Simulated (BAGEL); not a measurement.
**HF/3-21G (density fitting with cc-pvqz-jkfit) run of C4H5N (trans-Crotononitrile)**

Aim: the vertical ionisation energy of C4H5N (trans-Crotononitrile) at HF/3-21G (density fitting with cc-pvqz-jkfit), from 2 runs. 

The calculation is run with BAGEL 1.2.2.

**What was measured.**

NIST CCCBDB quotes, for the gas: dipole moment 4.5 D.

How close the calculation comes is told below.

### 1 The molecule

C4H5N: 10 atoms, total charge 0, spin state singlet. As SMILES, `C/C=C/C#N`. Geometry: relaxed at PBE0-D4/def2-TZVP.

Bond lengths: C1–C2 1.483 Å, C2–C3 1.333 Å, C3–C4 1.421 Å, C4–N5 1.152 Å, C1–H6 1.094 Å, C1–H7 1.094 Å, C1–H8 1.091 Å, C2–H9 1.087 Å, C3–H10 1.086 Å. Some angles: C1–C2–C3 124.4°, C2–C3–C4 122.6°, C3–C4–N5 179.0°, C1–C2–H9 117.2°, C3–C2–H9 118.4°, C2–C1–H6 110.5°, C2–C1–H7 110.5°, C2–C1–H8 111.9°, C2–C3–H10 121.2°, C4–C3–H10 116.2°.

### 2 A single-point energy at HF/3-21G (density fitting with cc-pvqz-jkfit)

job.json reads:

```json
{ "bagel": [

{
  "title": "molecule",
  "basis": "3-21g",
  "df_basis": "cc-pvqz-jkfit",
  "angstrom": true,
  "geometry": [
    { "atom": "C", "xyz": [      -0.671820,      -1.304830,       0.459770 ] },
    { "atom": "C", "xyz": [      -0.394790,       0.111030,       0.117550 ] },
    { "atom": "C", "xyz": [       0.766730,       0.556490,      -0.362690 ] },
    { "atom": "C", "xyz": [       0.990080,       1.923780,      -0.677640 ] },
    { "atom": "N", "xyz": [       1.190610,       3.028220,      -0.938870 ] },
    { "atom": "H", "xyz": [      -0.953280,      -1.396560,       1.513360 ] },
    { "atom": "H", "xyz": [      -1.519710,      -1.680820,      -0.121100 ] },
    { "atom": "H", "xyz": [       0.190730,      -1.945580,       0.272300 ] },
    { "atom": "H", "xyz": [      -1.198750,       0.826070,       0.272020 ] },
    { "atom": "H", "xyz": [       1.600210,      -0.117820,      -0.534690 ] }
  ]
},

{
  "title": "hf"
},

{
  "title": "print",
  "file": "orbitals.molden",
  "orbitals": true
}

]}
```

Command:

```sh
$ BAGEL_NUM_THREADS=1 BAGEL job.json > job.out
```

Log:

```text
* using 1 threads per process

  ===============================================================
  ===============================================================

  *** Geometry ***

  { "atom" : "C", "xyz" : [     -1.269556,     -2.465771,      0.868839 ] },
  { "atom" : "C", "xyz" : [     -0.746045,      0.209816,      0.222137 ] },
  { "atom" : "C", "xyz" : [      1.448910,      1.051614,     -0.685385 ] },
  { "atom" : "C", "xyz" : [      1.870980,      3.635417,     -1.280554 ] },
  { "atom" : "N", "xyz" : [      2.249927,      5.722506,     -1.774207 ] },
  { "atom" : "H", "xyz" : [     -1.801438,     -2.639116,      2.859836 ] },
  { "atom" : "H", "xyz" : [     -2.871836,     -3.176289,     -0.228846 ] },
  { "atom" : "H", "xyz" : [      0.360427,     -3.676613,      0.514572 ] },
  { "atom" : "H", "xyz" : [     -2.265309,      1.561046,      0.514043 ] },
  { "atom" : "H", "xyz" : [      3.023959,     -0.222648,     -1.010418 ] },

  Number of auxiliary basis functions:      785

  Since a DF basis is specified, we compute 2- and 3-index integrals:
    o Being stored without compression. Storage requirement is 0.019 GB

  Number of basis functions:       55
  Number of electrons      :       36

    * METHOD: MOLECULE                             1.02

  *** RHF ***

  === Nuclear Repulsion ===
   139.0934830111

      * DIIS with orbital gradients will be used.

  === RHF iteration (3-21g) ===
      0       -207.49078466          0.02360896           0.08
      1       -207.56570071          0.01963119           0.09
      2       -207.64133676          0.00283670           0.11
      3       -207.64418514          0.00070034           0.12
      4       -207.64436899          0.00020243           0.10
      5       -207.64438750          0.00006891           0.08
      6       -207.64438953          0.00002783           0.09
      7       -207.64438992          0.00000801           0.10
      8       -207.64438995          0.00000517           0.08
      9       -207.64438996          0.00000293           0.08
     10       -207.64438997          0.00000134           0.08
     11       -207.64438997          0.00000053           0.11
     12       -207.64438997          0.00000023           0.10
     13       -207.64438997          0.00000012           0.08
     14       -207.64438997          0.00000004           0.08
     15       -207.64438997          0.00000003           0.08
     16       -207.64438997          0.00000001           0.08
    * SCF iteration converged.

    * Permanent dipole moment:
           (    0.599090,     1.671723,    -0.498049) a.u.

    * METHOD: HF                                   1.74

    * METHOD: PRINT                                0.01

  ===============================================================
```

It took 3.3 s on 1 thread of Intel Xeon Platinum 8259CL at 2.50GHz (Skylake/Cascade Lake), shared host; peak memory 0.12 GiB.

### 3 The doublet cation

input.json reads:

```json
{ "bagel" : [

{
  "title" : "molecule",
  "basis" : "3-21g",
  "df_basis" : "cc-pvqz-jkfit",
  "angstrom" : true,
  "geometry" : [
    { "atom" : "C", "xyz" : [   -0.671820,   -1.304830,    0.459770 ] },
    { "atom" : "C", "xyz" : [   -0.394790,    0.111030,    0.117550 ] },
    { "atom" : "C", "xyz" : [    0.766730,    0.556490,   -0.362690 ] },
    { "atom" : "C", "xyz" : [    0.990080,    1.923780,   -0.677640 ] },
    { "atom" : "N", "xyz" : [    1.190610,    3.028220,   -0.938870 ] },
    { "atom" : "H", "xyz" : [   -0.953280,   -1.396560,    1.513360 ] },
    { "atom" : "H", "xyz" : [   -1.519710,   -1.680820,   -0.121100 ] },
    { "atom" : "H", "xyz" : [    0.190730,   -1.945580,    0.272300 ] },
    { "atom" : "H", "xyz" : [   -1.198750,    0.826070,    0.272020 ] },
    { "atom" : "H", "xyz" : [    1.600210,   -0.117820,   -0.534690 ] }
  ]
},
{ "title" : "uhf", "charge" : 1, "nopen" : 1 },
{ "title" : "print", "file" : "orbitals.molden", "orbitals" : true }

]}
```

Command:

```sh
$ BAGEL_NUM_THREADS=1 BAGEL input.json > input.out
```

Log:

```text
* using 1 threads per process

  ===============================================================
  ===============================================================

  *** Geometry ***

  { "atom" : "C", "xyz" : [     -1.269556,     -2.465771,      0.868839 ] },
  { "atom" : "C", "xyz" : [     -0.746045,      0.209816,      0.222137 ] },
  { "atom" : "C", "xyz" : [      1.448910,      1.051614,     -0.685385 ] },
  { "atom" : "C", "xyz" : [      1.870980,      3.635417,     -1.280554 ] },
  { "atom" : "N", "xyz" : [      2.249927,      5.722506,     -1.774207 ] },
  { "atom" : "H", "xyz" : [     -1.801438,     -2.639116,      2.859836 ] },
  { "atom" : "H", "xyz" : [     -2.871836,     -3.176289,     -0.228846 ] },
  { "atom" : "H", "xyz" : [      0.360427,     -3.676613,      0.514572 ] },
  { "atom" : "H", "xyz" : [     -2.265309,      1.561046,      0.514043 ] },
  { "atom" : "H", "xyz" : [      3.023959,     -0.222648,     -1.010418 ] },

  Number of auxiliary basis functions:      785

  Since a DF basis is specified, we compute 2- and 3-index integrals:
    o Being stored without compression. Storage requirement is 0.019 GB

  Number of basis functions:       55
  Number of electrons      :       36

    * METHOD: MOLECULE                             0.87

  *** Open-shell HF ***

  === Nuclear Repulsion ===
   139.0934830111

      * DIIS with orbital gradients will be used.

  === UHF iteration (3-21g) ===
      0       -207.11784789          0.04970926           0.17
      1       -207.19318154          0.04488936           0.16
      2       -207.20081248          0.04589770           0.16
      3       -207.30704108          0.00234426           0.15
      4       -207.30916811          0.00098193           0.16
      5       -207.31004817          0.00046312           0.17
      6       -207.31084415          0.00037446           0.18
      7       -207.31134390          0.00031636           0.22
      8       -207.31201737          0.00024150           0.22
      9       -207.31273463          0.00007936           0.26
[... 16 lines of this table left out ...]
     26       -207.31301633          0.00000004           0.16
     27       -207.31301633          0.00000002           0.16
     28       -207.31301633          0.00000001           0.18
     29       -207.31301633          0.00000000           0.22
    * SCF iteration converged.

    * S^2 (UHF) is 0.9258

    * Permanent dipole moment:
           (    0.704368,     1.707878,    -0.540787) a.u.

    * METHOD: UHF                                  6.75

    * METHOD: PRINT                                0.01

  ===============================================================
```

Wall time 8.1 s (1 thread of Intel Xeon Platinum 8259CL at 2.50GHz (Skylake/Cascade Lake), shared host); peak memory 0.11 GiB.

### 4 Summary of results

Level: HF/3-21G (density fitting with cc-pvqz-jkfit).

```
                                          quantity          value
                       singlet C4H5N: total energy  -207.64439 Eh
                      singlet C4H5N: dipole moment         4.69 D
                        singlet C4H5N: HOMO energy      -10.20 eV
                        singlet C4H5N: LUMO energy        3.01 eV
                      singlet C4H5N: HOMO–LUMO gap       13.21 eV
                      doublet cation: total energy  -207.31302 Eh
                              doublet cation: ⟨S²⟩          0.926
vertical ionisation energy (to the doublet cation)       9.017 eV
```

Removing an electron at fixed nuclei costs 9.02 eV (870 kJ/mol). −ε(HOMO) before ionisation, 10.20 eV, is 1.18 eV above this ionisation energy. At HF/3-21G: The measured dipole moment is 4.50 D (NIST CCCBDB); the computed value is 0.19 D (4 %) too high. ⟨S²⟩ (doublet cation) is 0.93 where a pure doublet has 0.75: the reference is spin-contaminated.
